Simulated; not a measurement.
Diamond-structure Ge, treated with HSE06-D3(BJ) (plane waves, PAW).

Run with plane-wave cutoff 460 eV, 8×8×8 k mesh, Fermi–Dirac smearing 0.01 eV, scalar-relativistic PAW data made under PBE.

The volume scan:

```csv
V (Å³/atom),E − E_lowest (meV/atom)
21.078,14.82
21.632,3.34
22.038,0.00
22.974,6.15
23.296,12.13
```

Task: Fit the third-order Birch–Murnaghan equation and give B0 and B′.

Result: V0 = 22.187 Å³/atom, B0 = 78.7 GPa, B′ = 4.9 (fit to the energies at full precision).

Measured, for comparison: bulk modulus 77.3 GPa (low-temperature value with the zero-point effect removed, our sources range from 77.3 to 79.4; as tabulated in Tanner et al. (2021), arXiv:2110.11888); equilibrium volume per atom 22.47 Å³/atom (static lattice: zero-point anharmonic expansion removed; as tabulated in Mejia-Rodriguez and Trickey (2018), arXiv:1807.09216). Computed (rounded) less measured: bulk modulus +2 % (inside the range of the sources held). The computed equilibrium volume is slightly smaller than the measured one.

Computed values are for the static lattice.

The program is a quantum-chemistry and plane-wave code.
